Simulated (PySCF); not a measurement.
**AlCl: from the state search to spectroscopic constants**

Aim: find the lowest electronic state of AlCl, scan its bond at several levels of theory, and get bond length, wavenumber and dissociation energy from each curve.

The runs use PySCF 2.14.0; Al x2c-SVPall, Cl x2c-SVPall, spin-free X2C with a Gaussian nucleus.

### Step 1. The job

A driver script around PySCF takes these settings:

* atoms: Al, Cl
* charge: 0
* basis: Al x2c-SVPall, Cl x2c-SVPall
* Hamiltonian: spin-free X2C with a Gaussian nucleus
* basis functions: 36
* electrons treated: 30
* masses in u: 26.9815, 34.9689
* levels: PBE0, PBE, r²SCAN, M06, TPSSh, BLYP, CAM-B3LYP, HF, MP2, SCS-MP2, CCSD, CCSD(T)
* grid: 80 radial by 434 angular points
* occupations: held fixed by the projection of orbital angular momentum
* dissociation limit: Al + Cl, each in its ground configuration
* starting distance in angstrom: 2.165
* values of 2S to try: 0, 2

The runs that follow: PBE0 along the bond; Other states along the same grid; PBE; r²SCAN (meta-GGA); M06 (hybrid meta-GGA); TPSSh; BLYP (GGA); CAM-B3LYP (range-separated hybrid); RHF (mean field); Adding correlation.

Before running it: what results should come out? Wanted: for each run, Re; ωe; De; μ.

As calculated:

Lowest PBE0 solution found, without spin–orbit coupling: ¹Σ⁺ (singlet), closed shell. State 2 has its PBE0 minimum 2.88 eV higher. The other levels ran on the lowest alone.

```csv
level,Re (Å),ωe (cm⁻¹),De (eV),μ (D)
RHF,2.147,497,3.98,-1.43
RHF-MP2,2.129,518,4.99,n/a
RHF-SCS-MP2,2.133,514,4.87,n/a
RHF-CCSD,2.131,516,4.78,n/a
RHF-CCSD(T),2.132,516,4.86,n/a
PBE,2.162,477,5.25,-1.16
BLYP,2.172,467,5.08,-1.20
r²SCAN,2.149,490,5.21,-1.14
TPSSh,2.153,487,5.12,-1.20
PBE0,2.147,492,5.13,-1.27
M06,2.144,497,5.35,-1.34
CAM-B3LYP,2.138,500,5.06,-1.27
measured,2.130113,481.3,n/a,n/a
```

De is counted to Al + Cl in their ground configurations. A positive dipole means Al(−)Cl(+).

Measured values: Huber and Herzberg, Constants of Diatomic Molecules, 1979.

Differences from the measured constants:

```csv
level,Re (mÅ),ωe (%)
RHF,+17,+3.4
RHF-MP2,-1,+7.7
RHF-SCS-MP2,+2,+6.8
RHF-CCSD,+1,+7.2
RHF-CCSD(T),+2,+7.1
PBE,+32,-1.0
BLYP,+42,-3.0
r²SCAN,+18,+1.8
TPSSh,+23,+1.1
PBE0,+16,+2.2
M06,+14,+3.2
CAM-B3LYP,+8,+3.8
```

What this shows: Judged by the measured constants: best bond length RHF-MP2 and RHF-CCSD (1 mÅ off), worst BLYP (+42 mÅ); best wavenumber PBE (-1.0 %), worst RHF-MP2 (+7.7 %). In a basis this small the correlated methods are far from their limit, so the ranking is that of method and basis together. Among the levels with a De in the table, it runs from 3.98 eV (RHF) to 5.35 eV (M06).

Correlated steps freeze 10 core orbitals.

**Sources of the measured values.**

Huber and Herzberg, Constants of Diatomic Molecules, 1979 reports, for the gas: bond length Re 2.13011 Å; harmonic wavenumber ωe 481.3 cm⁻¹.
